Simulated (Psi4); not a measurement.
# CCl3F (trichlorofluoromethane): BLYP/6-31G(d) (spherical functions)

Aim: the vertical singlet–triplet gap of CCl3F (trichlorofluoromethane) at BLYP/6-31G* (spherical functions), from 2 runs. 

The calculation is run with Psi4 1.11.

**The experiment to reproduce.**

From NIST CCCBDB, for the gas: dipole moment 0.45 D.

How close the calculation comes is told below.

### Step 1. Starting point

CCl3F has 5 atoms, charge 0, and is taken as a singlet. SMILES: `FC(Cl)(Cl)Cl`. The shape is that of a PBE0-D4/def2-TZVP optimisation.

Bond lengths: F1–C2 1.333 Å, C2–Cl3 1.760 Å, C2–Cl4 1.760 Å, C2–Cl5 1.760 Å. Angles: F1–C2–Cl3 108.5°, F1–C2–Cl4 108.5°, F1–C2–Cl5 108.5°, Cl3–C2–Cl4 110.4°, Cl3–C2–Cl5 110.4°, Cl4–C2–Cl5 110.4°.

### Step 2. Energy and forces at BLYP/6-31G(d) (spherical functions)

File job.py:

```python
import psi4

psi4.set_memory('2200 MB')
psi4.set_num_threads(1)
psi4.set_output_file('run.log', False)

m = psi4.geometry("""
F
C 1 1.332749
Cl 2 1.759929 1 108.50915
Cl 2 1.759933 1 108.50818 3 -120.00052
Cl 2 1.759927 1 108.50825 4 -119.99894
symmetry c1
""")

options = {'basis': '6-31G*', 'puream': True, 'e_convergence': 1e-09, 'd_convergence': 1e-08, 'scf_type': 'pk', 'dft_radial_points': 99, 'dft_spherical_points': 590}
psi4.set_options(options)

e, wfn = psi4.gradient('blyp', molecule=m, return_wfn=True)
psi4.oeprop(wfn, 'DIPOLE', 'QUADRUPOLE', 'LOWDIN_CHARGES')
print('gradient / Eh bohr^-1')
print(e.np.round(6))
print(f'energy = {wfn.energy():.10f} Eh')
```

On the command line:

```console
$ python job.py
```

run.log (excerpt; [...] marks lines left out):

```text
[...]
  Running in c1 symmetry.
[...]
  Nuclear repulsion =  368.460924782533311
[...]
  Multiplicity = 1
[...]
  Nalpha       = 33
  Nbeta        = 33
[...]
    Number of basis functions: 82
[...]
   @RKS iter   1: -1518.36745176378349    1.69374e-01   3.99400e-03 ADIIS/DIIS
[...]
   @RKS iter  10: -1518.41719369511247   -3.59250e-11   3.98650e-09 DIIS
[...]
    Orbital Energies [Eh]
    ---------------------
    Doubly Occupied:
       1A   -100.757353     2A   -100.757352     3A   -100.757324
       4A    -24.353516     5A    -10.169923     6A     -9.204072
       7A     -9.204072     8A     -9.203981     9A     -7.038399
      10A     -7.038370    11A     -7.038369    12A     -7.025673
      13A     -7.025672    14A     -7.025655    15A     -7.025550
      16A     -7.025544    17A     -7.025543    18A     -1.171737
      19A     -0.864880    20A     -0.779926    21A     -0.779924
      22A     -0.594323    23A     -0.500629    24A     -0.483458
      25A     -0.483458    26A     -0.368861    27A     -0.368861
      28A     -0.324449    29A     -0.314295    30A     -0.314294
      31A     -0.283986    32A     -0.283984    33A     -0.270696
[...]
  @RKS Final Energy: -1518.41719369511247
   => Energetics <=
    Nuclear Repulsion Energy =            368.4609247825333114
    One-Electron Energy =               -2830.3319899475873171
    Two-Electron Energy =                1044.0940911677405438
    DFT Exchange-Correlation Energy =    -100.6402196977990826
    Empirical Dispersion Energy =           0.0000000000000000
    VV10 Nonlocal Energy =                  0.0000000000000000
    Total Energy =                      -1518.4171936951124735
[...]
  -Total Gradient:
     Atom            X                  Y                   Z
    ------   -----------------  -----------------  -----------------
       1       -0.000000265238     0.000005178169     0.023085371451
       2        0.000001308334    -0.000007392856    -0.000976899795
       3        0.000002925835     0.025684003730    -0.007369005227
       4        0.022244239517    -0.012843558204    -0.007366690329
       5       -0.022248474781    -0.012839722081    -0.007369101024
[...]
 Multipole Moments:
 ------------------------------------------------------------------------------------
     Multipole            Electronic (a.u.)      Nuclear  (a.u.)        Total (a.u.)
 ------------------------------------------------------------------------------------
 L = 1.  Multiply by 2.5417464519 to convert [e a0] to [Debye]
 Dipole X            :          0.0000087           -0.0000002            0.0000085
 Dipole Y            :         -0.0000141            0.0000012           -0.0000128
 Dipole Z            :         -0.5859294            0.6267104            0.0407810
 Magnitude           :                                                    0.0407810
 L = 2.  Multiply by 1.3450342976 to convert [e a0^2] to [Debye ang]
 Quadrupole XX       :       -288.5651015          253.6270399          -34.9380616
 Quadrupole XY       :          0.0005349           -0.0005296            0.0000053
[...]
```

Standard output:

```text
gradient / Eh bohr^-1
[[-0.0000e+00  5.0000e-06  2.3085e-02]
 [ 1.0000e-06 -7.0000e-06 -9.7700e-04]
 [ 3.0000e-06  2.5684e-02 -7.3690e-03]
 [ 2.2244e-02 -1.2844e-02 -7.3670e-03]
 [-2.2248e-02 -1.2840e-02 -7.3690e-03]]
energy = -1518.4171936951 Eh
```

Run time: 34 s. Hardware: 1 thread of Intel Xeon at 2.50GHz (Skylake/Cascade Lake), shared host; peak memory 0.81 GiB.

### Step 3. The triplet at the same level

File job.in:

```
memory 2200 mb

molecule m {
  0 3
  F      0.911880    -0.820730     0.677360
  C      0.044670    -0.040210     0.033190
  Cl    -1.384510     0.157610     1.040990
  Cl    -0.379970    -0.814480    -1.489160
  Cl     0.807920     1.517810    -0.262390
  units angstrom
  symmetry c1
  no_reorient
  no_com
}

set basis 6-31G*
set reference uks
set puream true
set e_convergence 1e-09
set d_convergence 1e-08
set scf_type pk
set dft_radial_points 99
set dft_spherical_points 590
set maxiter 100

e, wfn = gradient('blyp', return_wfn=True)
oeprop(wfn, 'LOWDIN_CHARGES', 'DIPOLE', 'MAYER_INDICES', title='BLYP')
print_variables()
```

On the command line:

```console
$ psi4 job.in job.out -n 1
```

job.out (excerpt; [...] marks lines left out):

```text
[...]
  Running in c1 symmetry.
[...]
  Nuclear repulsion =  368.460948749158433
[...]
  Multiplicity = 3
[...]
  Nalpha       = 34
  Nbeta        = 32
[...]
    Number of basis functions: 82
[...]
   @UKS iter   1: -1518.16671867026139    3.70108e-01   4.09292e-03 DIIS/ADIIS
[...]
   @UKS iter  14: -1518.22090432700793    4.54747e-13   4.99490e-09 DIIS
[...]
   @S^2 Observed:                2.001843472E+00
[...]
  @UKS Final Energy: -1518.22090432700793
   => Energetics <=
    Nuclear Repulsion Energy =            368.4609487491584332
    One-Electron Energy =               -2829.9385045378130599
    Two-Electron Energy =                1043.9088382343995818
    DFT Exchange-Correlation Energy =    -100.6521867727528843
    Empirical Dispersion Energy =           0.0000000000000000
    VV10 Nonlocal Energy =                  0.0000000000000000
    Total Energy =                      -1518.2209043270079292
[...]
  -Total Gradient:
     Atom            X                  Y                   Z
    ------   -----------------  -----------------  -----------------
       1       -0.017667820551     0.015903773696    -0.013129207963
       2       -0.030039249127     0.027033411620    -0.022307037330
       3        0.070608188188    -0.007667630424    -0.053783454478
       4        0.019037634857     0.042232748210     0.076099872975
       5       -0.041938933425    -0.077495905520     0.013121931484
[...]
 Multipole Moments:
 ------------------------------------------------------------------------------------
     Multipole            Electronic (a.u.)      Nuclear  (a.u.)        Total (a.u.)
 ------------------------------------------------------------------------------------
 L = 1.  Multiply by 2.5417464519 to convert [e a0] to [Debye]
 Dipole X            :         14.7139298          -14.7145037           -0.0005739
 Dipole Y            :        -13.2429613           13.2434841            0.0005228
 Dipole Z            :         10.9300137          -10.9304405           -0.0004268
 Magnitude           :                                                    0.0008859
[...]
```

Run time: 42 s. Hardware: 1 thread of Intel Xeon at 2.50GHz (Skylake/Cascade Lake), shared host; peak memory 0.81 GiB.

### Step 4. What came out

Level: BLYP/6-31G* (spherical functions).

```
                                        quantity           value
                           singlet: total energy  -1518.41719 Eh
                          singlet: dipole moment          0.10 D
                            singlet: HOMO energy        -7.37 eV
                            singlet: LUMO energy        -2.01 eV
                          singlet: HOMO–LUMO gap         5.36 eV
               singlet: largest force on an atom      1.374 eV/Å
                           triplet: total energy  -1518.22090 Eh
                          triplet: dipole moment          0.00 D
     triplet: HOMO energy (highest over α and β)        -2.05 eV
                                   triplet: ⟨S²⟩           2.002
               triplet: largest force on an atom      4.581 eV/Å
vertical energy of the triplet above the singlet        5.341 eV
```

At this shape the triplet lies 5.34 eV (515 kJ/mol) above the singlet. The largest force (singlet) is 1.37 eV/Å: the shape isn't a stationary point for this species at this level. At BLYP/6-31G*: Experiment gives 0.45 D for the dipole moment (NIST CCCBDB), so the computed value is 0.35 D (77 %) too low.
